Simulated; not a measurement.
For fcc Pb, B3LYP (VWN-RPA form) (plane waves, PAW) gives:

```
Quantity                              Result
------------------------------  ------------
equilibrium lattice constant a       5.123 Å
bulk modulus B0                     34.9 GPa
cohesive energy                 2.37 eV/atom
```

What does Hartree–Fock (plane waves, PAW) give for the same quantities?


- lattice constant a: 5.196 Å (grows by 1.4 %)
- bulk modulus: 34.6 GPa (no clear change: the difference is within the uncertainty of the fits, which give 35.4 GPa for B3LYP and 33.4 GPa for Hartree–Fock when made to pressures instead of energies)
- cohesive energy: 0.60 eV/atom (falls by 1.77 eV/atom)

For comparison: lattice constant a 4.902 Å (measured, low-temperature or extrapolated to 0 K; zero-point anharmonic expansion removed, our sources range from 4.902 to 4.912; as tabulated in Csonka et al. (2009), arXiv:0903.4037); bulk modulus 47 GPa (measured, corrected for temperature and zero-point phonon effects; as tabulated in Levämäki et al. (2014), arXiv:1402.3671).

Changes are worked out from the printed values.

Unless a cell is named, each level is at its own relaxed cell (B3LYP (VWN-RPA form) 33.61, Hartree–Fock 35.07 Å³/atom).

Levels without +SOC leave out spin–orbit coupling, which shifts energies and cells of such heavy elements.

Caveats: both levels overestimate the volume of fcc Pb by over a tenth against the measured lattice constant. The program's density-functional and Hartree–Fock values are scalar-relativistic unless marked +SOC, with PAW data made under PBE.
